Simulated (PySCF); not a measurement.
Molecule: phosphabenzene (c1cccpc1, C5H5P).

Bonds (- single, = double, # triple, : aromatic): C1:C2 1.396 Å, C2:C3 1.391 Å, C3:P4 1.738 Å, P4:C5 1.738 Å, C5:C6 1.391 Å, C6:C1 1.396 Å. C1 carries H7; C2 carries H8; C3 carries H9; C5 carries H10; C6 carries H11.

Spin–spin couplings on one PBE0-D3(BJ)/def2-SVP geometry, PySCF, gas phase, non-relativistic, equivalent pairs averaged (spin–dipole term only in couplings to heteroatoms); isotopes ³¹P, ¹³C, ¹H; basis pcJ-1.

Reference values (Hz): ¹J(P4,C3) = -53.0 (measured; solution; Rusakov and Rusakova, Molecules 2022, 27, 6145); ²J(P4,C2) = -14.0 (measured; solution; Rusakov and Rusakova, Molecules 2022, 27, 6145); ³J(P4,C1) = 22.0 (measured; solution; Rusakov and Rusakova, Molecules 2022, 27, 6145); ²J(P4,H9) = 38.0 (measured; solution; Rusakov and Rusakova, Molecules 2022, 27, 6145); ³J(P4,H8) = 8.0 (measured; solution; Rusakov and Rusakova, Molecules 2022, 27, 6145).

Q: How do the couplings (Hz) change with the functional? Times are CPU seconds on 1 thread of an Intel Xeon 6975P-C, shared host.

A: 
| functional | functions | ¹J(P4,C3) | ²J(P4,C2) | ³J(P4,C1) | ²J(P4,H9) | ³J(P4,H8) | mean abs. error | core-s |
| --- | --- | --- | --- | --- | --- | --- | --- | --- |
| LDA | 216 | -100.7 | -5.8 | 15.1 | 44.1 | 3.9 | 14.6 | 12 |
| PBE | 216 | -90.0 | -9.3 | 18.2 | 46.5 | 4.2 | 11.5 | 17 |
| KT2 | 216 | -79.8 | -11.4 | 17.8 | 50.0 | 6.8 | 9.4 | 17 |
| PBE0 | 216 | -67.6 | -18.1 | 26.6 | 41.0 | 6.6 | 5.5 | 19 |
| B97-2 | 216 | -41.7 | -17.4 | 29.6 | 38.9 | 9.7 | 5.0 | 18 |
| CAM-B3LYP | 216 | -70.8 | -20.1 | 29.7 | 43.8 | 6.8 | 7.7 | 26 |

Errors compare magnitudes, without vibrational corrections, and the largest couplings weigh most in the mean. Closest: B97-2; furthest: LDA.
